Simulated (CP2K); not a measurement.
**C5H6 (2-methyl-1-buten-3-yne): B3LYP/6-31G(d) (spherical functions)**

What is the energy change on altering one bond length of C5H6 (2-methyl-1-buten-3-yne) at B3LYP/6-31G* (spherical functions)? 

The results are computed with CP2K 2026.2.

**The experiment to reproduce.**

From NIST CCCBDB, for the gas: dipole moment 0.51 D.

The results are compared with them further down.

## Step 1: The molecule

The species is C5H6 (11 atoms), meant as a singlet with charge 0. As SMILES, `C#CC(=C)C`. The shape is that of a PBE0-D4/def2-TZVP optimisation.

Bond lengths: C1–C2 1.203 Å, C2–C3 1.426 Å, C3–C4 1.335 Å, C3–C5 1.500 Å, C1–H6 1.064 Å, C4–H7 1.084 Å, C4–H8 1.082 Å, C5–H9 1.093 Å, C5–H10 1.093 Å, C5–H11 1.090 Å. Some angles: C1–C2–C3 177.6°, C2–C3–C4 120.8°, C2–C3–C5 116.1°, C4–C3–C5 123.1°, C2–C1–H6 179.2°, C3–C4–H7 120.7°, C3–C4–H8 121.4°, C3–C5–H9 110.6°, C3–C5–H10 110.6°, C3–C5–H11 110.8°.

## Step 2: A single-point energy at B3LYP/6-31G(d) (spherical functions)

molecule.inp reads:

```
&GLOBAL
    PROJECT_NAME molecule
    RUN_TYPE ENERGY
    PRINT_LEVEL MEDIUM
&END
&FORCE_EVAL
    METHOD QUICKSTEP
    &DFT
        BASIS_SET_FILE_NAME ./6_31gs.basis
        POTENTIAL_FILE_NAME POTENTIAL
        &QS
            METHOD GAPW
            EPS_DEFAULT 1.0E-10
        &END
        &MGRID
            CUTOFF 280
            REL_CUTOFF 50
            NGRIDS 4
        &END
        &POISSON
            PERIODIC NONE
            POISSON_SOLVER MULTIPOLE
        &END
        &SCF
            SCF_GUESS ATOMIC
            EPS_SCF 1.0E-07
            MAX_SCF 80
            ADDED_MOS 10
            &DIAGONALIZATION
                ALGORITHM STANDARD
            &END
            &MIXING
                METHOD DIRECT_P_MIXING
                ALPHA 0.4
            &END
        &END
        &XC
            &XC_FUNCTIONAL
                &HYB_GGA_XC_B3LYP
                &END
            &END
            &HF
                FRACTION 0.2
                &SCREENING
                    EPS_SCHWARZ 1.0E-10
                &END
                &MEMORY
                    MAX_MEMORY 1050
                &END
            &END
        &END
        &PRINT
            &MOMENTS
                PERIODIC F
                REFERENCE COM
                MAX_MOMENT 1
            &END
            &MO ON
                ENERGIES T
                OCCUPATION_NUMBERS T
                NDIGITS 6
                &EACH
                    QS_SCF 0
                &END
                ADD_LAST NUMERIC
            &END
            &LOWDIN ON
            &END
            &HIRSHFELD OFF
            &END
        &END
    &END
    &SUBSYS
        &CELL
            ABC 10.7 11.7 9.5
            PERIODIC NONE
        &END
        &COORD
            SCALED T
            C    0.37329907   0.63144444   0.58412105
            C    0.42548598   0.55199145   0.52931053
            C    0.49218692   0.46020513   0.46526842
            C    0.43186916   0.36861538   0.41627895
            C    0.63139252   0.47368376   0.45712105
            H    0.32584112   0.70111111   0.63238421
            H    0.48266355   0.29888889   0.36761579
            H    0.33122430   0.36141026   0.42367895
            H    0.67121495   0.48397436   0.56232105
            H    0.65589720   0.55019658   0.39717368
            H    0.67415888   0.39952991   0.40699474
        &END
        &KIND C
            BASIS_SET 6-31Gs
            POTENTIAL ALL
            LEBEDEV_GRID 194
            RADIAL_GRID 100
        &END
        &KIND H
            BASIS_SET 6-31Gs
            POTENTIAL ALL
            LEBEDEV_GRID 194
            RADIAL_GRID 100
        &END
    &END
&END
```

Run with:

```bash
OMP_NUM_THREADS=1 cp2k.psmp -i molecule.inp > molecule.out 2>&1
```

Standard output:

```text
CP2K| version string:                                       CP2K version 2026.2
[...]
 GLOBAL| Method name                                                        CP2K
[...]
 GLOBAL| Run type                                                         ENERGY
[...]
 DFT| Spin restricted Kohn-Sham (RKS) calculation                            RKS
 DFT| Multiplicity                                                             1
[...]
 DFT| Charge                                                                   0
[...]
 FUNCTIONAL| HYB_GGA_XC_B3LYP:
[...]
 QS| Method:                                                                GAPW
[...]
 QS| Density cutoff [a.u.]:                                                140.0
[...]
 QS| Relative density cutoff [a.u.]:                                        25.0
[...]
                             - Atoms:                                         11
[...]
                             - Spherical basis functions:                     82
[...]
 Number of electrons:                                                         36
[...]
     1 P_Mix/Diag. 0.40E+00    3.5     0.48776834      -194.9989132377 -1.95E+02
[...]
    15 DIIS/Diag.  0.14E-06    1.5     0.00000007      -194.0472011161 -1.36E-12
  *** SCF run converged in    15 steps ***
[...]
  Overlap energy of the core charge distribution:               0.00007593160661
  Self energy of the core charge distribution:               -154.02657684847242
  Core Hamiltonian energy:                                    -33.59390570199422
  Hartree energy:                                              62.72136665373362
  Exchange-correlation energy:                                 -9.48213580597221
  Hartree-Fock Exchange energy:                                -5.60230904710315
[...]
                     Mulliken Population Analysis
 #  Atom  Element  Kind  Atomic population                           Net charge
       1     C        1          6.543808                             -0.543808
       2     C        1          5.671977                              0.328023
       3     C        1          5.910279                              0.089721
       4     C        1          6.353797                             -0.353797
       5     C        1          6.495603                             -0.495603
       6     H        2          0.807413                              0.192587
       7     H        2          0.859694                              0.140306
       8     H        2          0.847052                              0.152948
       9     H        2          0.831826                              0.168174
      10     H        2          0.831786                              0.168214
      11     H        2          0.846763                              0.153237
 # Total charge                             36.000000                 -0.000000
[...]
  Dipole moment [Debye]
    X=  0.4092556E+00 Y= -0.1012223E+00 Z= -0.9433313E-01  Total=      0.4320125
 ENERGY| Total FORCE_EVAL ( QS ) energy [hartree]           -194.047201116059199
[...]
```

Run time: 25 s. Hardware: 1 thread of Arm Neoverse V1, shared host; peak memory 0.64 GiB.

## Step 3: The distorted shape at the same level

qs.inp reads:

```
&FORCE_EVAL
    METHOD QS
    &DFT
        BASIS_SET_FILE_NAME ./6_31gs.basis
        POTENTIAL_FILE_NAME POTENTIAL
        &QS
            METHOD GAPW
            EPS_DEFAULT 1.0E-10
        &END
        &MGRID
            CUTOFF 280
            REL_CUTOFF 50
            NGRIDS 4
        &END
        &POISSON
            PERIODIC NONE
            POISSON_SOLVER MULTIPOLE
        &END
        &SCF
            SCF_GUESS ATOMIC
            EPS_SCF 1.0E-07
            MAX_SCF 150
            ADDED_MOS 3
            &DIAGONALIZATION
                ALGORITHM STANDARD
            &END
            &MIXING
                METHOD DIRECT_P_MIXING
                ALPHA 0.4
            &END
        &END
        &XC
            &XC_FUNCTIONAL
                &HYB_GGA_XC_B3LYP
                &END
            &END
            &HF
                FRACTION 0.2
                &SCREENING
                    EPS_SCHWARZ 1.0E-10
                &END
                &MEMORY
                    MAX_MEMORY 1050
                &END
            &END
        &END
        &PRINT
            &MOMENTS
                PERIODIC F
                REFERENCE COM
                MAX_MOMENT 1
            &END
            &MO ON
                ENERGIES T
                OCCUPATION_NUMBERS T
                NDIGITS 6
                &EACH
                    QS_SCF 0
                &END
                ADD_LAST NUMERIC
            &END
            &LOWDIN ON
            &END
            &HIRSHFELD OFF
            &END
        &END
    &END
    &SUBSYS
        &CELL
            ABC 11.1 12.2 9.8
            PERIODIC NONE
        &END
        &COORD
            C     -1.701933     2.302525     1.327786
            C     -1.143533     1.372925     0.807086
            C     -0.073000    -0.237900    -0.105500
            C     -0.718400    -1.309500    -0.570900
            C      1.416500    -0.080200    -0.182900
            H     -2.209733     3.117625     1.786286
            H     -0.174900    -2.125300    -1.033200
            H     -1.795300    -1.393800    -0.500600
            H      1.842600     0.040200     0.816500
            H      1.678700     0.815000    -0.752400
            H      1.874100    -0.947800    -0.659100
        &END
        &TOPOLOGY
            &CENTER_COORDINATES
            &END
        &END
        &KIND C
            BASIS_SET 6-31Gs
            POTENTIAL ALL
            LEBEDEV_GRID 194
            RADIAL_GRID 100
        &END
        &KIND H
            BASIS_SET 6-31Gs
            POTENTIAL ALL
            LEBEDEV_GRID 194
            RADIAL_GRID 100
        &END
    &END
&END
&GLOBAL
    PROJECT qs
    RUN_TYPE ENERGY
    PRINT_LEVEL MEDIUM
&END
```

Run with:

```bash
OMP_NUM_THREADS=1 cp2k.psmp -i qs.inp > qs.out 2>&1
```

Standard output, shortened:

```text
CP2K| version string:                                       CP2K version 2026.2
[...]
 GLOBAL| Method name                                                        CP2K
[...]
 GLOBAL| Run type                                                         ENERGY
[...]
 DFT| Spin restricted Kohn-Sham (RKS) calculation                            RKS
 DFT| Multiplicity                                                             1
[...]
 DFT| Charge                                                                   0
[...]
 FUNCTIONAL| HYB_GGA_XC_B3LYP:
[...]
 QS| Method:                                                                GAPW
[...]
 QS| Density cutoff [a.u.]:                                                140.0
[...]
 QS| Relative density cutoff [a.u.]:                                        25.0
[...]
                             - Atoms:                                         11
[...]
                             - Spherical basis functions:                     82
[...]
 Number of electrons:                                                         36
[...]
     1 P_Mix/Diag. 0.40E+00    3.4     0.54049657      -194.5649169049 -1.95E+02
[...]
    18 DIIS/Diag.  0.34E-07    1.7     5.2188E-09      -193.9355284810  2.84E-14
  *** SCF run converged in    18 steps ***
[...]
  Overlap energy of the core charge distribution:               0.00007530081116
  Self energy of the core charge distribution:               -154.02657684847242
  Core Hamiltonian energy:                                    -34.09830595024569
  Hartree energy:                                              63.24901608417982
  Exchange-correlation energy:                                 -9.33807632865190
  Hartree-Fock Exchange energy:                                -5.55947802392678
[...]
                     Mulliken Population Analysis
 #  Atom  Element  Kind  Atomic population                           Net charge
       1     C        1          6.333517                             -0.333517
       2     C        1          6.035510                             -0.035510
       3     C        1          5.817425                              0.182575
       4     C        1          6.366328                             -0.366328
[...]
  Dipole moment [Debye]
    X=  0.1332445E+01 Y= -0.1398645E+01 Z= -0.8372259E+00  Total=      2.1053660
 ENERGY| Total FORCE_EVAL ( QS ) energy [hartree]           -193.935528480965957
[...]
```

Wall time 34 s (1 thread of Arm Neoverse V1, shared host); peak memory 0.73 GiB.

## Step 4: Outcome

Level: B3LYP/6-31G* (spherical functions).

```
                                                         quantity          value
                                        first shape: total energy  -194.04720 Eh
                                       first shape: dipole moment         0.43 D
                                         first shape: HOMO energy       -6.41 eV
                                         first shape: LUMO energy       -0.41 eV
                                       first shape: HOMO–LUMO gap        6.00 eV
                                    distorted shape: total energy  -193.93553 Eh
                                   distorted shape: dipole moment         2.11 D
                                     distorted shape: HOMO energy       -6.95 eV
                                     distorted shape: LUMO energy       -1.40 eV
                                   distorted shape: HOMO–LUMO gap        5.55 eV
energy change with the C2–C3 bond stretched from 1.426 to 2.139 Å       3.039 eV
```

In words: With the C2–C3 bond stretched from 1.426 to 2.139 Å the energy rises by 3.04 eV (70 kcal/mol). The first shape isn't relaxed at this level, so the change isn't measured from a minimum. Experiment gives 0.51 D for the dipole moment (NIST CCCBDB), so the computed value is 0.08 D (15 %) too low.
